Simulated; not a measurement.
# H3O (doublet): the correlation ladder at distance O1–H3 along a hydrogen transfer = 1.057 Å, 6-31G, part 2 of 2

Gaussian basis; 6-31G, core rule «outside noble gas», up to 1 orbitals frozen.

### Step 14. CASSCF and MRCISD+Q, 9 electrons in 7 orbitals

Input file in.yaml:

```yaml
crystal:
  periodic: [false, false, false]
  atoms:
    - {symbol: O, position_ang: [-0.145109, -0.049094, 0.000000]}
    - {symbol: H, position_ang: [-0.394418, 0.877481, 0.000000]}
    - {symbol: H, position_ang: [0.911891, -0.049094, 0.000000]}
    - {symbol: H, position_ang: [1.785891, -0.049094, 0.000000]}
basis:
  gaussian: {orbitals: 6-31G}
magnetization: {spin_polarized: false, initial_magnetization: 1}
correlation: {method: fic_mrcisd_q, electrons: outside_noble_gas, active_space: {window: {electrons: 9, orbitals: 7}, shells: [{species: H, l: s, shell: 1}, {species: O, l: s, shell: 2}, {species: O, l: p, shell: 2}]}}
```

Launch:

```sh
$ dft run in.yaml --threads 1 --pin off --events-out ev --progress --plain --max-ram 2393MiB
```

The log of the run, shortened:

```text
Functional definition: HF
  name "HF"
  cite "Fock, Z. Phys. 61, 126 (1930) doi:10.1007/BF01340294"
  parent pbe
[...]
267 factors; integrals over basis functions are off by at most 6.4e-8 eV
[...]
mean field -2079.78578421 eV, -76.4307178402 hartree, gradient 2.4e-6 eV, S^2 0.750000; 4 other end points of the search recorded, 0 dependent functions left out
reference -2079.78578421 eV, -76.4307178402 hartree; 6, 5 occupied and 9, 10 virtual orbitals, 267 factors
state -2081.55595493 eV, -76.4957704145 hartree
contracted CI cycle   1: correlation 0.00000000 eV, 0.0000000000 hartree, residual 1.45e1 eV
contracted CI cycle   2: correlation -2.17409570 eV, -0.0798965432 hartree, residual 3.10e0 eV
contracted CI cycle   3: correlation -2.28233354 eV, -0.0838742107 hartree, residual 7.81e-1 eV
contracted CI cycle   4: correlation -2.28947349 eV, -0.0841365989 hartree, residual 1.89e-1 eV
contracted CI cycle   5: correlation -2.28986956 eV, -0.0841511541 hartree, residual 4.23e-2 eV
contracted CI cycle   6: correlation -2.28989093 eV, -0.0841519395 hartree, residual 8.53e-3 eV
contracted CI cycle   7: correlation -2.28989177 eV, -0.0841519705 hartree, residual 1.77e-3 eV
contracted CI cycle   8: correlation -2.28989181 eV, -0.0841519719 hartree, residual 4.10e-4 eV
state -2081.55595493 eV, -76.4957704145 hartree; corrected -2083.90873278 eV, -76.5822334055 hartree
Total energy: -2083.90873278 eV, -76.5822334055 hartree
Checks for a lower state left out: starts, orbital_swaps
```

It took 1 s on 1 thread of AMD EPYC 7R43, shared host.

From the report: 390 determinants; active occupations 2.00, 2.00, 1.98, 1.97, 1.00, 0.03, 0.03.

### Step 15. CASSCF and NEVPT2, 9 electrons in 7 orbitals

Input file in.yaml:

```yaml
crystal:
  periodic: [false, false, false]
  atoms:
    - {symbol: O, position_ang: [-0.145109, -0.049094, 0.000000]}
    - {symbol: H, position_ang: [-0.394418, 0.877481, 0.000000]}
    - {symbol: H, position_ang: [0.911891, -0.049094, 0.000000]}
    - {symbol: H, position_ang: [1.785891, -0.049094, 0.000000]}
basis:
  gaussian: {orbitals: 6-31G}
magnetization: {spin_polarized: false, initial_magnetization: 1}
correlation: {method: sc_nevpt2, electrons: outside_noble_gas, active_space: {window: {electrons: 9, orbitals: 7}, shells: [{species: H, l: s, shell: 1}, {species: O, l: s, shell: 2}, {species: O, l: p, shell: 2}]}}
```

Same command.

The log of the run:

```text
Functional definition: HF
  name "HF"
  cite "Fock, Z. Phys. 61, 126 (1930) doi:10.1007/BF01340294"
  parent pbe
  exchange = exact_x
  correlation = 0
267 factors; integrals over basis functions are off by at most 6.4e-8 eV
mean field evaluation 1: about -2078.1423 eV, gradient 2.6e1 eV
mean field evaluation 2: about -2078.1446 eV, gradient 2.6e1 eV
mean field evaluation 4: about -2079.7616 eV, gradient 1.7e0 eV
mean field evaluation 8: about -2079.7854 eV, gradient 1.4e-1 eV
mean field evaluation 16: about -2077.8186 eV, gradient 2.3e0 eV
mean field evaluation 32: about -2077.8372 eV, gradient 6.0e-4 eV
mean field -2079.78578421 eV, -76.4307178402 hartree, gradient 2.4e-6 eV, S^2 0.750000; 4 other end points of the search recorded, 0 dependent functions left out
reference -2079.78578421 eV, -76.4307178402 hartree; 6, 5 occupied and 9, 10 virtual orbitals, 267 factors
state -2081.55595493 eV, -76.4957704145 hartree
state -2081.55595493 eV, -76.4957704145 hartree; corrected -2083.58973440 eV, -76.5705104313 hartree
Total energy: -2083.58973440 eV, -76.5705104313 hartree
Checks for a lower state left out: starts, orbital_swaps
```

Run time: 0.54 s. Hardware: 1 thread of AMD EPYC 7R43, shared host.

From the report: 390 determinants; active occupations 2.00, 2.00, 1.98, 1.97, 1.00, 0.03, 0.03.

### Step 16. Full CI

in.yaml: that of step 15 with these lines changed.

```diff
@@ -10,2 +10,2 @@
 magnetization: {spin_polarized: false, initial_magnetization: 1}
-correlation: {method: sc_nevpt2, electrons: outside_noble_gas, active_space: {window: {electrons: 9, orbitals: 7}, shells: [{species: H, l: s, shell: 1}, {species: O, l: s, shell: 2}, {species: O, l: p, shell: 2}]}}
+correlation: {method: fci, electrons: outside_noble_gas}
```

Same command.

The log of the run, shortened:

```text
Functional definition: HF
  name "HF"
  cite "Fock, Z. Phys. 61, 126 (1930) doi:10.1007/BF01340294"
  parent pbe
[...]
267 factors; integrals over basis functions are off by at most 6.4e-8 eV
[...]
mean field -2079.78578421 eV, -76.4307178402 hartree, gradient 2.4e-6 eV, S^2 0.750000; 4 other end points of the search recorded, 0 dependent functions left out
[...]
determinant -2079.78578421 eV, -76.4307178402 hartree, with singles and doubles -2083.87542014 eV, -76.5810091888 hartree
determinant -2077.83718883 eV, -76.3591082809 hartree, with singles and doubles -2081.13617229 eV, -76.4803436868 hartree
1 core orbitals not correlated: weight in the atoms' cores, before any rotation towards them, 1.000 or more for the frozen orbitals, at most 0.000 for the correlated occupied ones
reference -2079.78578421 eV, -76.4307178402 hartree; 5, 4 occupied and 9, 10 virtual orbitals, 267 factors
state -2083.93624828 eV, -76.5832445814 hartree
Total energy: -2083.93624828 eV, -76.5832445814 hartree
```

Run time: 6.5 s. Hardware: 1 thread of AMD EPYC 7R43, shared host.

From the report: 1,003,332 determinants, symmetry A'.

### Step 17. How many determinants matter

Natural occupations of the FCI state about the gap (report; correlated orbitals 1 to 10): 1.988, 1.981, 1.969, 1.963, 1.001, 0.029, 0.027, 0.018, 0.012, 0.004. The count of effectively unpaired electrons, Σ n²(2 − n)², is 1.02; a single determinant of this spin has 1.

### Step 18. Misses and costs

The yardstick is full CI for this spin, exact in this basis with these frozen cores. Rows without a time come out of other runs: HF, MP2 and CCSD of CCSD(T), CCSDT of CCSDT(Q), CASSCF and MRCISD of the multireference runs.

Differences are taken before rounding.

```tsv
method	energy from the lowest RHF (meV)	from FCI (meV)	time
RHF	0.0	+4150.5	
UHF	-261.1	+3889.4	
RMP2	-3883.7	+266.8	
UMP2	-3797.7	+352.8	
CISD	-3910.4	+240.2	0.33 s
RCCSD	-4089.2	+61.3	
UCCSD	-4096.3	+54.2	
RCCSD(T)	-4132.1	+18.4	0.45 s
UCCSD(T)	-4133.7	+16.9	0.42 s
BCCD(T)	-4132.9	+17.6	0.54 s
RCCSDT	-4137.3	+13.2	
UCCSDT	-4138.0	+12.5	
CISDTQ	-4143.9	+6.6	1.5 s
RCCSDT(Q)	-4151.1	-0.6	2.6 s
UCCSDT(Q)	-4150.8	-0.3	2.4 s
RCCSDTQ	-4150.0	+0.5	20 s
UCCSDTQ	-4150.2	+0.3	21 s
CASSCF pair	-815.6	+3334.9	
NEVPT2 pair	-3937.9	+212.6	0.21 s
MRCISD pair	-3976.2	+174.3	
MRCISD+Q pair	-4099.9	+50.6	0.36 s
CASSCF valence	-1770.2	+2380.3	
NEVPT2 valence	-3804.0	+346.5	0.54 s
MRCISD valence	-4060.1	+90.4	
MRCISD+Q valence	-4123.0	+27.5	1 s
FCI	-4150.5	0	6.5 s
```

Among the levels timed on like hardware and quicker than the yardstick, those that no quicker one beats, quickest first: NEVPT2 pair (0.21 s, +212.6 meV); MRCISD+Q pair (0.36 s, +50.6 meV); UCCSD(T) (0.42 s, +16.9 meV); CISDTQ (1.5 s, +6.6 meV); UCCSDT(Q) (2.4 s, -0.3 meV). Runs this short are mostly start-up, so their order is noise.

### Step 19. Results

The summary covers parts 1 to 2.

| quantity | value |
| --- | --- |
| FCI below the RHF energy | -4.1505 eV |
| RMP2 from FCI | +266.8 meV |
| UMP2 from FCI | +352.8 meV |
| RCCSD from FCI | +61.3 meV |
| RCCSD(T) from FCI | +18.4 meV |
| UCCSD(T) from FCI | +16.9 meV |
| RCCSDT(Q) from FCI | -0.6 meV |
| UCCSDT(Q) from FCI | -0.3 meV |
| NEVPT2 pair from FCI | +212.6 meV |
| MRCISD+Q pair from FCI | +50.6 meV |
| NEVPT2 valence from FCI | +346.5 meV |
| levels within 1 kcal/mol (43 meV) | RCCSD(T), UCCSD(T), BCCD(T), RCCSDT, UCCSDT, CISDTQ, RCCSDT(Q), UCCSDT(Q), RCCSDTQ, UCCSDTQ, MRCISD+Q valence |
| T1 diagnostic | 0.021 |
| effectively unpaired electrons | 1.02 |

**Reading.** RCCSD(T) misses by +18.4 meV, 0.4 % of the correlation energy. One determinant dominates. Of the multireference levels listed MRCISD+Q valence comes nearest in total energy (+27.5 meV), which doesn't show that its space is the better one. These misses are within one basis, not against nature; the frozen cores of restricted and unrestricted runs differ, which can shift their rows.
